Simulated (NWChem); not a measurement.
**H2S (hydrogen sulfide): CAM-QTP-01/def2-TZVPD**

Wanted: energy and one-electron properties of H2S (hydrogen sulfide). 

The calculation is run with NWChem 7.3.0.

4 further runs of the same task are left out: 4 set aside as unsound or not needed.

**Measured values to compare with.**

NIST CCCBDB quotes, for the gas: dipole moment 0.97 D.

The runs below are set against these values where they give the same quantity.

**1. The system as given**

The species is H2S (3 atoms), meant as a singlet with charge 0. As SMILES, `S`. The shape is that of a PBE0-D4/def2-TZVP optimisation.

Bond lengths: S1–H2 1.341 Å, S1–H3 1.341 Å. Angles: H2–S1–H3 92.3°.

**2. The charge distribution at CAM-QTP-01/def2-TZVPD**

Contents of h2s.nw:

```
start h2s
title "H2S"
memory stack 880 mb heap 220 mb global 1100 mb
geometry units angstroms noautosym nocenter noautoz
  S     0.495500   -0.280600    0.243900
  H     0.097900    0.997700    0.162400
  H    -0.593400   -0.717100   -0.406300
end
basis spherical
  S library def2-TZVPD
  H library def2-TZVPD
end
dft
  xc xcamb88 1.00 lyp 0.80 vwn_5 0.2 hfexch 1.00
  cam 0.31 cam_alpha 0.23 cam_beta 0.77
  grid coarse
  direct
end
property
  efieldgrad
  electrondensity
  mulliken
  quadrupole
  efield
  moldenfile
  molden_norm janpa
end
task dft property
```

The run is started by

```sh
$ nwchem h2s.nw > h2s.out
```

Output:

```text
[...]
          Wavefunction type:  closed shell.
          No. of atoms     :     3
          No. of electrons :    18
[...]
          Charge           :     0
          Spin multiplicity:     1
[...]
          AO basis - number of functions:    64
[...]
              XC Information
              --------------
                     Hartree-Fock (Exact) Exchange  1.000
                   CAM-Becke88 Exchange Functional  1.000
                      VWN V Correlation Functional  0.200 local
              Lee-Yang-Parr Correlation Functional  0.800
[...]
 d= 0,ls=0.0,diis     1   -399.3327769273 -4.12D+02  3.41D-03  4.21D-01     1.9
[...]
 d= 0,ls=0.0,diis     7   -399.3529233563 -3.42D-08  8.99D-07  2.50D-09    11.6
         Total DFT energy =     -399.352923356270
      One electron energy =     -576.763627187640
           Coulomb energy =      190.858830379227
    Exchange-Corr. energy =      -26.347206961078
 Nuclear repulsion energy =       12.899080413221
[...]
```

Wall time 12 s (1 thread of Intel Xeon Platinum 8275CL at 3.00GHz (Skylake/Cascade Lake), shared host); peak memory 0.11 GiB.

Atomic charges (e):

```csv
atom,Mulliken
S1,-0.290
H2,+0.145
H3,+0.145
```

**3. Outcome**

At CAM-QTP-01/def2-TZVPD:

| quantity | value |
| --- | --- |
| total energy | -399.35292 Eh |
| dipole moment | 1.06 D |
| HOMO energy | -10.23 eV |
| LUMO energy | 1.25 eV |
| HOMO–LUMO gap | 11.47 eV |

The measured dipole moment is 0.97 D (NIST CCCBDB); the computed value is 0.09 D (9 %) too high.
